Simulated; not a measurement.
With the unnamed program at the r²SCAN level (PAW), Ga$_{2}$O$_{3}$ in the monoclinic phase (C2/m; Pearson symbol mS20) relaxes to a = 12.254 Å, b = 3.039 Å, c = 5.808 Å, β = 103.8°. Ga on 4i has 6 nearest neighbours from 1.94 Å (octahedral); Ga on 4i has 4 nearest neighbours from 1.83 Å (tetrahedral); O on 4i has 3 nearest neighbours from 1.84 Å (trigonal planar). Against the elements it lies at -2.06 eV/atom, with no fitted shifts.

The Kohn–Sham gap is 3.03 eV (indirect).

Measured, for comparison: gap (eV) 4.85 [ARPES, indirect, as cited; room temperature; as given in Kelsey A. Mengle, Guangsha Shi, Dylan Bayerl et al., Applied Physics Letters (2016), arXiv:1902.02681] against 3.03 (no spin–orbit coupling). The calculation is for a static lattice.

The cell was relaxed with r²SCAN under the symmetry of its start. The references are the lowest solids computed at this level, not always the standard phases (solids in place of the gases). Spin–orbit coupling is left out wherever it is not named.

Potentials: the earlier of the program's two PAW sets. The files were generated under PBE; for other functionals the program regenerates the frozen cores, and for LDA and PBEsol the local potential too.
